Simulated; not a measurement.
Be2C (fluorite or antifluorite type, space group No. 225), DFT-LDA with PAW potentials, all energies at zero smearing, with the estimated change up to a 700 eV cutoff added, with one set of potentials and settings (totals compare only within such a set). Cell of 3 atoms (2 Be, 1 C): -420.362 eV.

```csv
element,reference phase,E (eV/atom)
Be,"P6_3/mmc, 2 atoms in the cell",-88.2330
C,"Fd-3m, 2 atoms in the cell",-242.9976
```

Formation energy per atom, worked out: (-420.362 − 2×(-88.2330) − 1×(-242.9976))/3 = -0.299 eV/atom (-29 kJ per mol of atoms), at 0 K, without zero-point energy or fitted corrections.

Measured, for comparison: ΔH_f (eV/atom) -0.31 [room temperature; 298 K; sources disagree; as given in Amanda Wang, Ryan Kingsbury, Matthew McDermott et al., Scientific Reports (2021), doi:10.1038/s41598-021-94550-5] against -0.30. The calculation is for a static lattice.

Space group Fm-3m (fluorite or antifluorite type). The cell was relaxed with LDA under the symmetry of its start; phonons on a q-mesh show no instability. The references are the lowest solids computed at this level, not always the standard phases.

Potentials: the later of the program's two PAW sets.
